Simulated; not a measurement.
In PBE (plane waves, PAW), ZrB2 in the hexagonal phase (P6/mmm; Zr on 1a, B on 2d) relaxes to a = 3.171 Å, c = 3.542 Å. Against the elements it lies at -1.02 eV/atom, with no fitted shifts.

Electronic character: metallic (no gap). Gap from PBE with spin–orbit coupling: none (metallic).

The bulk modulus is 238 GPa.

Measured, for comparison: a (Å) 3.170 [room temperature; as given in Yanhui Zhang, Alessandro Lunghi, Stefano Sanvito, Acta Materialia (2020), arXiv:1911.03307] against 3.171; c (Å) 3.532 [room temperature; as given in Yanhui Zhang, Alessandro Lunghi, Stefano Sanvito, Acta Materialia (2020), arXiv:1911.03307] against 3.542; ΔH_f (eV/atom) -1.11 [room temperature; 298 K; as given in Amanda Wang, Ryan Kingsbury, Matthew McDermott et al., Scientific Reports (2021), doi:10.1038/s41598-021-94550-5] against -1.02. The calculation is for a static lattice.

The PBE relaxation kept the symmetry of its start. The run is not spin-polarised. The references are the lowest solids computed at this level, not always the standard phases. Scalar-relativistic: spin–orbit coupling is off unless named, which matters more the heavier the elements.

Potentials: the later of the program's two PAW sets.
